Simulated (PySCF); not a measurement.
These are PBE0-D3(BJ)/def2-TZVP (PySCF) values and carry that method's errors.

```python
import json, numpy as np
from pyscf import gto, dft
from fastk import lowrank_exchange
atoms = """
C      1.446748    -0.210046    -0.259045
C      0.337044     0.422490     0.212655
C     -0.959429    -0.030237     0.073032
H      1.653367    -1.120449    -0.803332
H      0.490780     1.362663     0.742251
H     -1.177784    -0.958594    -0.440861
H     -1.790726     0.534171     0.475302
"""
def scf(charge, spin, dm0=None):
    mol = gto.M(atom=atoms, basis='def2-tzvp', ecp={}, charge=charge, spin=spin, verbose=4, max_memory=1680)
    mf = dft.KS(mol, xc='pbe0').density_fit(auxbasis="def2-universal-jkfit")
    mf.disp = 'd3bj'
    mf.grids.level = 3
    mf.conv_tol = 1e-8
    mf.max_cycle = 60
    mf.kernel(dm0)
    if not mf.converged:
        mf = mf.newton().run(mf.mo_coeff, mf.mo_occ).undo_soscf()
    return mf
mf = scf(0, 2)
lowrank_exchange(mf)  # same exchange matrices as the stock routine, built faster for response steps
mo, _, stable, _ = mf.stability(return_status=True)
if not stable:
    mf.kernel(mf.make_rdm1(mo, mf.mo_occ))
e, occ = np.ravel(mf.mo_energy), np.ravel(mf.mo_occ)
ev = 27.211386245988
occupied, empty = np.sort(e[occ > 0]) * ev, np.sort(e[occ == 0]) * ev
print("highest occupied levels (eV):", np.round(occupied[-6:], 3))
print("lowest empty levels (eV):", np.round(empty[:6], 3))
res = dict(converged=bool(mf.converged), energy=mf.e_tot, dispersion=float(mf.get_dispersion()) if mf.do_disp() else 0.0, nlc=bool(mf.do_nlc()), nao=mf.mol.nao, cycles=mf.cycles,
           occupied=occupied[-8:].tolist(), empty=empty[:8].tolist(), dipole=mf.dip_moment().tolist(), s2=float(mf.spin_square()[0]),
           mulliken=mf.mulliken_pop(verbose=3)[1].tolist(), meta_lowdin=mf.mulliken_meta(verbose=3)[1].tolist())
res["spin_pop"] = mf.mulliken_spin_pop(verbose=3)[1].tolist()
json.dump(res, open("result.json", "w"))
```

Output (fastk is a local helper that only speeds up exchange builds; the second block of atomic charges is the meta-Löwdin one):

```
nuclear repulsion = 59.0200980131956
number of shells = 49
number of NR pGTOs = 170
number of NR cGTOs = 117
basis = def2-tzvp
ecp = {}

******** <class 'pyscf.df.df_jk.DFUKS'> ********
method = DFUKS
initial guess = minao
damping factor = 0
level_shift factor = 0
DIIS = <class 'pyscf.scf.diis.CDIIS'>
diis_start_cycle = 1
diis_space = 8
diis_damp = 0
SCF conv_tol = 1e-08
SCF conv_tol_grad = None
SCF max_cycles = 60
direct_scf = False
number electrons alpha = 12  beta = 10
XC library pyscf.dft.libxc version 7.1.2
    S. Lehtola, C. Steigemann, M. J. T. Oliveira, and M. A. L. Marques,  SoftwareX 7, 1–5 (2018)
XC functionals = pbe0
    C. Adamo and V. Barone,  J. Chem. Phys. 110, 6158 (1999)
    M. Ernzerhof and G. E. Scuseria,  J. Chem. Phys. 110, 5029 (1999)
radial grids:
    Treutler-Ahlrichs [JCP 102, 346 (1995); DOI:10.1063/1.469408] (M4) radial grids

becke partition: Becke, JCP 88, 2547 (1988); DOI:10.1063/1.454033
grids dens level: 3
symmetrized grids: False
small_rho_cutoff = 0
tot grids = 81592
******** <class 'pyscf.df.df.DF'> ********
auxbasis = def2-universal-jkfit
Calc dispersion correction with DFTD3.
Parameters: xc=pbe0, version=d3bj, atm=False
init E= -116.62950301548
  alpha nocc = 12  HOMO = -0.189253619852717  LUMO = -0.0200079914568043
  beta  nocc = 10  HOMO = -0.357147320107465  LUMO = -0.208024999793604

WARN: HOMO -0.189253619852717 >= LUMO -0.208024999793604

cycle= 1 E= -116.446804301338  delta_E= 0.183  |g|= 0.187  |ddm|= 1.37
  alpha nocc = 12  HOMO = -0.184350131567761  LUMO = 0.0886147270410176
  beta  nocc = 10  HOMO = -0.267890434163512  LUMO = -0.069800370417571
  HOMO = -0.184350131568  LUMO = -0.0698003704176  gap/eV = 3.11706
cycle= 2 E= -116.448887694219  delta_E= -0.00208  |g|= 0.206  |ddm|= 0.282
  alpha nocc = 12  HOMO = -0.216455456756872  LUMO = 0.0621122806785872
  beta  nocc = 10  HOMO = -0.310613267097459  LUMO = -0.0766411135092368
  HOMO = -0.216455456757  LUMO = -0.0766411135092  gap/eV = 3.80454
cycle= 3 E= -116.47179308513  delta_E= -0.0229  |g|= 0.0487  |ddm|= 0.157
  alpha nocc = 12  HOMO = -0.225676289647506  LUMO = 0.0583935880198929
  beta  nocc = 10  HOMO = -0.315810470746719  LUMO = -0.0769878661665156
  HOMO = -0.225676289648  LUMO = -0.0769878661665  gap/eV = 4.04602
cycle= 4 E= -116.473319290501  delta_E= -0.00153  |g|= 0.0282  |ddm|= 0.0702
  alpha nocc = 12  HOMO = -0.223954693364679  LUMO = 0.0625627017428866
  beta  nocc = 10  HOMO = -0.311582372049063  LUMO = -0.0698171748722781
  HOMO = -0.223954693365  LUMO = -0.0698171748723  gap/eV = 4.19430
cycle= 5 E= -116.473975171069  delta_E= -0.000656  |g|= 0.00801  |ddm|= 0.027
  alpha nocc = 12  HOMO = -0.224016706672693  LUMO = 0.0622599493125265
  beta  nocc = 10  HOMO = -0.312922826239596  LUMO = -0.0675296328214219
  HOMO = -0.224016706673  LUMO = -0.0675296328214  gap/eV = 4.25823
cycle= 6 E= -116.474046532543  delta_E= -7.14e-05  |g|= 0.00551  |ddm|= 0.0114
  alpha nocc = 12  HOMO = -0.22525039696005  LUMO = 0.062176572472594
  beta  nocc = 10  HOMO = -0.313228443649205  LUMO = -0.0671558637512366
  HOMO = -0.22525039696  LUMO = -0.0671558637512  gap/eV = 4.30197
cycle= 7 E= -116.474074672532  delta_E= -2.81e-05  |g|= 0.000896  |ddm|= 0.00695
  alpha nocc = 12  HOMO = -0.225347468965076  LUMO = 0.0621330262069876
  beta  nocc = 10  HOMO = -0.313402494601608  LUMO = -0.0669302265611639
  HOMO = -0.225347468965  LUMO = -0.0669302265612  gap/eV = 4.31075
cycle= 8 E= -116.474075858507  delta_E= -1.19e-06  |g|= 0.00027  |ddm|= 0.00176
  alpha nocc = 12  HOMO = -0.225378742419061  LUMO = 0.0621071290481147
  beta  nocc = 10  HOMO = -0.313440845521182  LUMO = -0.0669269479976285
  HOMO = -0.225378742419  LUMO = -0.0669269479976  gap/eV = 4.31169
cycle= 9 E= -116.474075928454  delta_E= -6.99e-08  |g|= 6.22e-05  |ddm|= 0.000519
  alpha nocc = 12  HOMO = -0.225380683349858  LUMO = 0.06210195548836
  beta  nocc = 10  HOMO = -0.313448262761995  LUMO = -0.06692427775965
  HOMO = -0.22538068335  LUMO = -0.0669242777597  gap/eV = 4.31182
cycle= 10 E= -116.474075933166  delta_E= -4.71e-09  |g|= 2.21e-05  |ddm|= 0.000114
  alpha nocc = 12  HOMO = -0.225380317012966  LUMO = 0.0621035935595166
  beta  nocc = 10  HOMO = -0.313446042525072  LUMO = -0.0669229818779544
  HOMO = -0.225380317013  LUMO = -0.066922981878  gap/eV = 4.31184
Extra cycle  E= -116.474075933579  delta_E= -4.13e-10  |g|= 1.26e-05  |ddm|= 3.81e-05
converged SCF energy = -116.474075933579  <S^2> = 2.0512495  2S+1 = 3.033974
uhf_internal: lowest eigs of H = [0.25404714 0.32911646 0.42867215]
<class 'pyscf.df.df_jk.DFUKS'> wavefunction is stable in the internal stability analysis
highest occupied levels (eV): [-10.675 -10.433  -9.594  -8.529  -7.42   -6.133]
lowest empty levels (eV): [-1.821 -1.687  0.857  1.69   2.09   2.24 ]
Calc dispersion correction with DFTD3.
Parameters: xc=pbe0, version=d3bj, atm=False
Dipole moment(X, Y, Z, Debye): -0.59125, -0.25102, -0.08803
 ** Mulliken atomic charges   ( Nelec_alpha | Nelec_beta ) **
charge of  0C =     -0.16967  (     3.90656      2.26310 )
charge of  1C =     -0.11096  (     2.87940      3.23156 )
charge of  2C =     -0.27114  (     3.50309      2.76804 )
charge of  3H =      0.15593  (     0.41470      0.42937 )
charge of  4H =      0.12859  (     0.45628      0.41514 )
charge of  5H =      0.13137  (     0.41843      0.45019 )
charge of  6H =      0.13587  (     0.42153      0.44259 )
 ** Mulliken pop alpha/beta on meta-lowdin orthogonal AOs **
 ** Mulliken atomic charges   ( Nelec_alpha | Nelec_beta ) **
charge of  0C =     -0.15132  (     3.88123      2.27010 )
charge of  1C =     -0.12421  (     2.92380      3.20041 )
charge of  2C =     -0.25544  (     3.46950      2.78593 )
charge of  3H =      0.14214  (     0.41941      0.43845 )
charge of  4H =      0.13493  (     0.44927      0.41579 )
charge of  5H =      0.12471  (     0.42744      0.44784 )
charge of  6H =      0.12919  (     0.42934      0.44147 )
 ** Mulliken Spin Density (per atom)  **
spin density of  0 C =      1.64346
spin density of  1 C =     -0.35215
spin density of  2 C =      0.73505
spin density of  3 H =     -0.01468
spin density of  4 H =      0.04114
spin density of  5 H =     -0.03176
spin density of  6 H =     -0.02106
```

Cost: roughly 50 core-seconds.
